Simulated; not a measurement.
# SiNH₅: inputs that go wrong

Aim: try 3 inputs for SiNH₅ as typed, read how each ends, and find what has to change.

Method: the settings change from run to run; program: unnamed code, Gaussian basis.

**1. The molecule**

The structure was relaxed beforehand with PBE0-D4 in a triple-zeta def2 set.

7 atoms, charge 0, spin multiplicity 1.

Atoms are counted from 1 here; the program's logs count them from 0.

Bond lengths: N1–Si2 1.720 Å, N1–H3 1.007 Å, N1–H4 1.007 Å, Si2–H5 1.486 Å, Si2–H6 1.494 Å, Si2–H7 1.486 Å. Angles: Si2–N1–H3 119.6°, Si2–N1–H4 119.6°, H3–N1–H4 110.7°, N1–Si2–H5 107.9°, N1–Si2–H6 116.0°, N1–Si2–H7 107.9°, H5–Si2–H6 107.3°, H5–Si2–H7 110.5°, H6–Si2–H7 107.3°.

Coordinates:

```xyz
7
H5NSi
N    -0.0977   -1.0710   -0.0209
Si    0.1280    0.6326   -0.0950
H    -1.0177   -1.4578   -0.1574
H     0.4190   -1.6129    0.6529
H    -0.5280    1.1265   -1.3332
H    -0.4315    1.4166    1.0471
H     1.5892    0.8979   -0.1392
```

**2. Attempt 1**

in.yaml

```yaml
crystal:
  periodic: [true, true, true]
  atoms:
    - {symbol: N, position_ang: [-0.245272, -1.081535, 0.064093]}
    - {symbol: Si, position_ang: [0.207089, 0.660864, -0.130961]}
    - {symbol: H, position_ang: [-1.064740, -1.456838, -0.125400]}
    - {symbol: H, position_ang: [0.430089, -1.440936, 0.771713]}
    - {symbol: H, position_ang: [-0.478886, 1.022987, -1.390602]}
    - {symbol: H, position_ang: [-0.446088, 1.356304, 1.051529]}
    - {symbol: H, position_ang: [1.588474, 1.024934, -0.138471]}
basis:
  gaussian: {orbitals: def2-mTZVPP}
hamiltonian: {xc: {name: wPBEh}}
output: {forces: true}
```

Run with:

```
$ dft run in.yaml --threads 4 --pin off --events-out ev --progress --plain --max-ram 10444MiB
```

Log:

```text
Error: YAML parse error: error: line 2 column 3: crystal: missing field `lattice` (a structure is typed as `lattice` and `atoms`, a molecule's as `atoms` in Å alone, or read from a run's directory, `checkpoint`)
 --> <input>:2:3
  |
1 | crystal:
2 |   periodic: [true, true, true]
  |   ^ crystal: missing field `lattice` (a structure is typed as `lattice` and `atoms`, a molecule's as `atoms` in Å alone, or read from a run's directory, `checkpoint`)
3 |   atoms:
4 |     - {symbol: N, position_ang: [-0.245272, -1.081535, 0.064093]}
  |
```

Run time: 0.05 s. Hardware: 4 threads of Arm Neoverse V2, shared host.

What is wrong: Refused before any calculation. The molecule is marked periodic without a cell. Its coordinates are also moved off the relaxed structure. To mend it, set periodic to false, or give a lattice.

**3. Attempt 2**

in.yaml

```yaml
crystal:
  periodic: [false, false, false]
  atoms:
    - {symbol: N, position_ang: [-0.214957, -2.356260, -0.045971]}
    - {symbol: Si, position_ang: [0.281644, 1.391710, -0.209088]}
    - {symbol: H, position_ang: [-2.239030, -3.207085, -0.346365]}
    - {symbol: H, position_ang: [0.921876, -3.548326, 1.436459]}
    - {symbol: H, position_ang: [-1.161697, 2.478297, -2.933128]}
    - {symbol: H, position_ang: [-0.949290, 3.116595, 2.303706]}
    - {symbol: H, position_ang: [3.496314, 1.975471, -0.306154]}
basis:
  gaussian: {orbitals: def2-TZVP}
hamiltonian: {xc: {name: PBE0-DH}}
```

Launched as before.

Log, cut to the lines that bear on the results:

```text
Functional definition: PBE0-DH
  name "PBE0-DH"
  cite "Brémond & Adamo, J. Chem. Phys. 135, 024106 (2011) doi:10.1063/1.3604569"
  cite "Perdew, Burke & Ernzerhof, Phys. Rev. Lett. 77, 3865 (1996) doi:10.1103/PhysRevLett.77.3865"
[...]
653 factors; integrals over basis functions are off by at most 1.1e-3 eV
[...]
mean field -9413.36656451 eV, -345.9348406369 hartree, gradient 3.1e-6 eV, S^2 0.000000; 4 other end points of the search recorded, 0 dependent functions left out; unrestricted orbitals would lower it
6 core orbitals not correlated: weight in the atoms' cores, before any rotation towards them, 1.000 or more for the frozen orbitals, at most 0.000 for the correlated occupied ones
reference -9413.36659163 eV, -345.9348416333 hartree; 7, 7 occupied and 85, 85 virtual orbitals, 653 factors
second order -28.90353437 eV of doubles, -0.00000000 eV of singles
Total energy: -9416.97953342 eV, -346.0676147953 hartree
```

It took 1.9 s on 4 threads of Arm Neoverse V2, shared host.

What is wrong: It ended without an error, which proves nothing about the input. The geometry is stretched to more than twice its size. The shortest distance is 2.22 Å (N1–H4), against 1.01 Å in the relaxed molecule. Its energy is no property of the relaxed molecule. To mend it, use the relaxed coordinates.

**4. Attempt 3**

in.yaml

```yaml
crystal:
  periodic: [false, false, false]
  atoms:
    - {symbol: N, position_ang: [-0.097708, -1.071027, -0.020896]}
    - {symbol: Si, position_ang: [0.128020, 0.632596, -0.095040]}
    - {symbol: H, position_ang: [-1.017741, -1.457766, -0.157438]}
    - {symbol: H, position_ang: [0.419035, -1.612875, 0.652936]}
    - {symbol: H, position_ang: [-0.528044, 1.126499, -1.333240]}
    - {symbol: H, position_ang: [-0.431496, 1.416634, 1.047139]}
    - {symbol: H, position_ang: [1.589234, 0.897941, -0.139161]}
basis:
  gaussian: {orbitals: cc-pVDZ}
magnetization: {spin_polarized: true, initial_magnetization: 2}
hamiltonian: {xc: {name: TPSS}, dispersion: d3bjatm}
```

Launched as before.

Log:

```text
Error: YAML parse error: error: line 14 column 19: hamiltonian.xc: no functional is named "TPSS"; the names, which are not case-sensitive, are SVWN5, SPW92, PBE, PBE0, PBEsol, revPBE, revPBE0, RPBE, rPW86-PBE, HSE06, wPBEh, LC-wPBE, HISS, HF, BLYP, B3LYP, B3LYP5, BHLYP, CAM-B3LYP, r2SCAN, r2SCANh, r2SCAN0, r2SCAN50, B97, wB97, wB97X, wB97X-V, B97M-V, wB97M-V, B2PLYP, B2GP-PLYP, PBE0-DH, PBE-QIDH
  --> <input>:14:19
   |
12 |   gaussian: {orbitals: cc-pVDZ}
13 | magnetization: {spin_polarized: true, initial_magnetization: 2}
14 | hamiltonian: {xc: {name: TPSS}, dispersion: d3bjatm}
   |                   ^ hamiltonian.xc: no functional is named "TPSS"; the names, which are not case-sensitive, are SVWN5, SPW92, PBE, PBE0, PBEsol, revPBE, revPBE0, RPBE, rPW86-PBE, HSE06, wPBEh, LC-wPBE, HISS, HF, BLYP, B3LYP, B3LYP5, BHLYP, CAM-B3LYP, r2SCAN, r2SCANh, r2SCAN0, r2SCAN50, B97, wB97, wB97X, wB97X-V, B97M-V, wB97M-V, B2PLYP, B2GP-PLYP, PBE0-DH, PBE-QIDH
```

Wall time 0.05 s (4 threads of Arm Neoverse V2, shared host).

Diagnosis: The program refused the input. The method's name isn't one that the program takes here. It also asks for charge 0 and multiplicity 3, another species or state than the molecule above. To mend it, name a functional that the program knows, and set charge and spin to those of the species named.

**5. Summary**

| attempt | level | ended | cause | time |
| --- | --- | --- | --- | --- |
| 1 | wPBEh/def2-mTZVPP | refused | the molecule is marked periodic without a cell | 0.05 s |
| 2 | PBE0-DH/def2-TZVP | converged | the geometry is stretched to more than twice its size | 1.9 s |
| 3 | TPSS/cc-pVDZ | refused | the method's name isn't one that the program takes here | 0.05 s |

2 refused, 1 converged. A refusal costs next to no computing time. The dangerous case is the input that converges on a wrong geometry, charge, spin, basis or grid: often only a look at the input shows it.
